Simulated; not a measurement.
Rock-salt SrSe was calculated with PBE (plane waves, PAW).

Run with plane-wave cutoff 520 eV, 10×10×10 k mesh, Fermi–Dirac smearing 0.01 eV, scalar-relativistic PAW data made under PBE.

Energies at three volumes about the minimum:

```csv
V (Å³/atom),E − E_lowest (meV/atom)
30.559,1.67
31.183,0.00
31.807,1.54
```

Fit a parabola by hand: where is the minimum, what lattice constant follows, and what is the bulk modulus?

Slopes: (0.00 − 1.67)/(31.183 − 30.559) = -2.676 and (1.54 − 0.00)/(31.807 − 31.183) = 2.468 meV/Å³. Curvature E″ = 2 × (2.468 − (-2.676))/(31.807 − 30.559) = 8.244 meV/Å⁶. From the middle of the first interval, the slope vanishes at V0 = 30.8710 − (-2.676)/8.244 = 31.196 Å³/atom. B = V0 E″ = 31.196 × 8.244 meV/Å³ × 0.1602 GPa per meV/Å³ = 41.2 GPa. With 8 atoms in the cube, a = (8 × 31.196)^(1/3) = 6.296 Å. The full Birch–Murnaghan fit to all volumes gives V0 = 31.184 Å³/atom and B0 = 41.2 GPa.

Measured, for comparison: lattice constant a 6.234 Å (room temperature, no zero-point or thermal correction; as tabulated in Lucero et al. (2012), arXiv:1111.4515).
